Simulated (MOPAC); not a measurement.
# PM6-ORG run of C2H3Cl (SMILES C=CCl)

What is the adiabatic ionisation energy of C2H3Cl at PM6-ORG? 

The results are computed with MOPAC 23.2.5.

19 further runs of the same task are left out: 19 set aside as unsound or not needed.

**Measured values to compare with.**

From NIST CCCBDB, for the gas: dipole moment 1.45 D.

The runs below are set against these values where they give the same quantity.

### Step 1. The molecule

C2H3Cl: 6 atoms, total charge 0, spin state singlet. As SMILES, `C=CCl`. All atoms were displaced at random from a relaxed shape. The run starts from this shape.

Bond lengths: C1–C2 1.318 Å, C2–Cl3 1.720 Å, C1–H4 1.092 Å, C1–H5 1.067 Å, C2–H6 1.088 Å. Angles: C1–C2–Cl3 123.9°, C1–C2–H6 121.2°, Cl3–C2–H6 114.9°, C2–C1–H4 121.2°, C2–C1–H5 121.9°, H4–C1–H5 116.8°.

### Step 2. A structure relaxation at PM6-ORG

Contents of calc.mop:

```
PRECISE EF CYCLES=300 DISP GRADIENTS GNORM=0.02 PM6-ORG AUX(PRECISION=9) THREADS=1
C2H3Cl charge 0
C=CCl
C     -0.440203 +1     0.214378 +1    -0.535621 +1
C      0.387101 +1    -0.023220 +1     0.461843 +1
Cl     0.896872 +1    -1.597795 +1     0.930144 +1
H     -0.880192 +1    -0.602436 +1    -1.111722 +1
H     -0.749191 +1     1.203316 +1    -0.789367 +1
H      0.820652 +1     0.789401 +1     1.041203 +1
```

The run is started by

```sh
$ mopac calc.mop
```

calc.out:

```text
MOPAC v23.2.5
PM6-ORG CALCULATION RESULTS
[...]
 *  GNORM      - EXIT WHEN GRADIENT NORM DROPS BELOW 0.020
[...]
           Empirical Formula: C2 H3 Cl  =     6 atoms
      MOLECULAR POINT GROUP   :   Cs
[...]
 CYCLE:     1 TIME:   0.008 TIME LEFT:  2.00D  GRAD.:   105.635 HEAT:  6.173252
[...]
 CYCLE:    22 TIME:   0.000 TIME LEFT:  2.00D  GRAD.:     0.010 HEAT:  5.030704
[...]
     SCF FIELD WAS ACHIEVED
[...]
                              SUM =          5.02603 KCAL/MOL = FINAL HEAT OF FORMATION
          TOTAL ENERGY            =       -552.21899 EV
          ELECTRONIC ENERGY       =      -1358.24610 EV
          CORE-CORE REPULSION     =        806.02710 EV
          COSMO AREA              =         92.10 SQUARE ANGSTROMS
          COSMO VOLUME            =         75.24 CUBIC ANGSTROMS
          GRADIENT NORM           =          0.01050          =       0.00428 PER ATOM
          IONIZATION POTENTIAL    =         10.280201 EV
          HOMO LUMO ENERGIES (EV) =        -10.280  0.864
          NO. OF FILLED LEVELS    =          9
          MOLECULAR WEIGHT        =         62.4987         POINT GROUP:  Cs
[...]
                             CARTESIAN COORDINATES
   1    C       -0.447613181     0.194520680    -0.532652093
   2    C        0.399096088     0.004674111     0.471460565
   3   Cl        0.889199274    -1.594216733     0.921407565
   4    H       -0.876143088    -0.610143308    -1.120212288
   5    H       -0.761263432     1.191668732    -0.823056819
   6    H        0.858353929     0.759789727     1.091748185
           Empirical Formula: C2 H3 Cl  =     6 atoms
      MOLECULAR POINT GROUP   :   Cs
[...]
              NET ATOMIC CHARGES AND DIPOLE CONTRIBUTIONS
  ATOM NO.   TYPE          CHARGE      No. of ELECS.   s-Pop       p-Pop       d-Pop
    1          C          -0.115967        4.1160     1.03054     3.08543
    2          C           0.012319        3.9877     1.04660     2.94108
    3         Cl          -0.147942        7.1479     1.96371     5.17623     0.00800
    4          H           0.084689        0.9153     0.91531
    5          H           0.079070        0.9209     0.92093
    6          H           0.087831        0.9122     0.91217
 DIPOLE           X         Y         Z       TOTAL
 POINT-CHG.    -0.642     1.550    -0.638     1.795
 HYBRID        -0.077     0.225    -0.073     0.249
 SUM           -0.719     1.775    -0.710     2.043
[...]
 * JOB ENDED NORMALLY *
[...]
```

Run time: 0.06 s. Hardware: 1 thread of Intel Xeon 6975P-C (Granite Rapids), shared host.

The path in brief:

```tsv
step	energy from the first frame kept (eV)	largest force (eV/Å)
0	0.0000	3.2499
1	-0.0143	1.3478
2	-0.0282	0.7303
3	-0.0383	0.3756
4	-0.0455	0.1595
5	-0.0474	0.2140
6	-0.0482	0.2171
7	-0.0491	0.1105
8	-0.0492	0.0536
9	-0.0493	0.0266
10	-0.0494	0.0226
11	-0.0494	0.0244
12	-0.0495	0.0200
13	-0.0495	0.0169
14	-0.0495	0.0131
15	-0.0495	0.0110
16	-0.0495	0.0066
17	-0.0495	0.0019
18	-0.0495	0.0011
19	-0.0495	0.0008
20	-0.0495	0.0006
21	-0.0495	0.0003
```

After the run. Bond lengths: C1–C2 1.327 Å, C2–Cl3 1.732 Å, C1–H4 1.085 Å, C1–H5 1.085 Å, C2–H6 1.080 Å. Angles: C1–C2–Cl3 120.6°, C1–C2–H6 127.3°, Cl3–C2–H6 112.1°, C2–C1–H4 123.8°, C2–C1–H5 121.2°, H4–C1–H5 115.0°.

### Step 3. The doublet cation: a structure relaxation at PM6-ORG

Contents of c2h3cl.mop:

```
pm6-org cycles=300 disp charge=1 gnorm=0.05 uhf doublet aux(precision=9) threads=1
C2H3Cl charge 1

C     -0.447613 +1     0.194521 +1    -0.532652 +1
C      0.399096 +1     0.004674 +1     0.471461 +1
Cl     0.889199 +1    -1.594217 +1     0.921408 +1
H     -0.876143 +1    -0.610143 +1    -1.120212 +1
H     -0.761263 +1     1.191669 +1    -0.823057 +1
H      0.858354 +1     0.759790 +1     1.091748 +1
```

The run is started by

```sh
$ mopac c2h3cl.mop
```

c2h3cl.out:

```text
MOPAC v23.2.5
PM6-ORG CALCULATION RESULTS
[...]
 *  GNORM      - EXIT WHEN GRADIENT NORM DROPS BELOW 0.050
[...]
           Empirical Formula: C2 H3 Cl  =     6 atoms
      MOLECULAR POINT GROUP   :   Cs
[...]
 CYCLE:     1 TIME:   0.008 TIME LEFT:  2.00D  GRAD.:   136.417 HEAT:  236.7983
[...]
 CYCLE:    24 TIME:   0.000 TIME LEFT:  2.00D  GRAD.:     0.048 HEAT:  230.4798
[...]
     SCF FIELD WAS ACHIEVED
[...]
                              SUM =        230.47981 KCAL/MOL = FINAL HEAT OF FORMATION
          TOTAL ENERGY            =       -542.46721 EV
          ELECTRONIC ENERGY       =      -1354.56573 EV
          CORE-CORE REPULSION     =        812.09852 EV
          COSMO AREA              =         91.63 SQUARE ANGSTROMS
          COSMO VOLUME            =         74.78 CUBIC ANGSTROMS
          GRADIENT NORM           =          0.04840          =       0.01976 PER ATOM
          IONIZATION POTENTIAL    =         17.307708 EV
          ALPHA SOMO LUMO (EV)    =        -17.316 -6.789
          BETA  SOMO LUMO (EV)    =        -17.308 -9.214
          NO. OF ALPHA ELECTRONS  =          9
          NO. OF BETA  ELECTRONS  =          8
          MOLECULAR WEIGHT        =         62.4987         POINT GROUP:  Cs
[...]
                             CARTESIAN COORDINATES
   1    C       -0.456906275     0.182835907    -0.545488164
   2    C        0.430704530    -0.066679759     0.502780203
   3   Cl        0.877513095    -1.549674339     0.912098152
   4    H       -0.900308148    -0.613678874    -1.151666375
   5    H       -0.741016533     1.211982708    -0.795419605
   6    H        0.854546115     0.765492586     1.086975464
           Empirical Formula: C2 H3 Cl  =     6 atoms
      MOLECULAR POINT GROUP   :   Cs
[...]
              NET ATOMIC CHARGES AND DIPOLE CONTRIBUTIONS
  ATOM NO.   TYPE          CHARGE      No. of ELECS.   s-Pop       p-Pop       d-Pop
    1          C           0.198095        3.8019     1.09301     2.70890
    2          C          -0.037798        4.0378     1.09233     2.94547
    3         Cl           0.447095        6.5529     1.96100     4.58089     0.01101
    4          H           0.112309        0.8877     0.88769
    5          H           0.122222        0.8778     0.87778
    6          H           0.158077        0.8419     0.84192
 DIPOLE           X         Y         Z       TOTAL
 POINT-CHG.    -1.206     1.829    -1.294     2.545
 HYBRID        -0.021     0.199    -0.009     0.200
 SUM           -1.227     2.028    -1.302     2.705
[...]
                    (S**2)  =    0.778920
[...]
 * JOB ENDED NORMALLY *
[...]
```

It took 0.06 s on 1 thread of Intel Xeon 6975P-C (Granite Rapids), shared host.

The path in brief:

```tsv
step	energy from the first frame kept (eV)	largest force (eV/Å)
0	0.0000	4.6833
1	-0.1608	2.9847
2	-0.1781	2.6694
3	-0.2603	0.9617
4	-0.2710	0.3007
5	-0.2723	0.1871
6	-0.2730	0.1452
7	-0.2733	0.0908
8	-0.2736	0.0418
9	-0.2737	0.0395
10	-0.2738	0.0177
11	-0.2739	0.0117
12	-0.2739	0.0097
13	-0.2739	0.0078
14	-0.2739	0.0081
15	-0.2739	0.0091
16	-0.2739	0.0110
17	-0.2739	0.0143
18	-0.2740	0.0164
19	-0.2740	0.0096
20	-0.2740	0.0040
21	-0.2740	0.0018
22	-0.2740	0.0018
23	-0.2740	0.0013
```

After the run. Bond lengths: C1–C2 1.396 Å, C2–Cl3 1.602 Å, C1–H4 1.095 Å, C1–H5 1.097 Å, C2–H6 1.102 Å. Angles: C1–C2–Cl3 122.3°, C1–C2–H6 120.5°, Cl3–C2–H6 117.2°, C2–C1–H4 122.9°, C2–C1–H5 120.2°, H4–C1–H5 116.9°.

### Step 4. Results

At PM6-ORG:

```
                                                               quantity           value
                                run 1, PM6-ORG: total energy at the end    -20.29367 Eh
                                          run 1, PM6-ORG: dipole moment          2.04 D
                                            run 1, PM6-ORG: HOMO energy       -10.28 eV
                                            run 1, PM6-ORG: LUMO energy         0.86 eV
                                          run 1, PM6-ORG: HOMO–LUMO gap        11.14 eV
                                      run 1, PM6-ORG: dispersion energy   -29.48 kJ/mol
                                      run 1, PM6-ORG: heat of formation    5.0 kcal/mol
                                doublet cation: total energy at the end    -19.93530 Eh
                             doublet cation: HOMO energy (over α and β)       -17.31 eV
                             doublet cation: LUMO energy (over α and β)        -9.21 eV
                                      doublet cation: dispersion energy   -26.24 kJ/mol
                                      doublet cation: heat of formation  230.5 kcal/mol
                                                   doublet cation: ⟨S²⟩           0.779
adiabatic ionisation energy (to the doublet cation, no zero-point term)        9.776 eV
```

The adiabatic ionisation energy (to the doublet cation, no zero-point term) is 9.78 eV (943 kJ/mol). The optimisation (run 1, PM6-ORG) took 21 steps and changed the energy by -0.050 eV. Experiment gives 1.45 D for the dipole moment (NIST CCCBDB), so the computed value is 0.59 D (41 %) too high. The optimisation (doublet cation) took 23 steps and changed the energy by -0.274 eV.
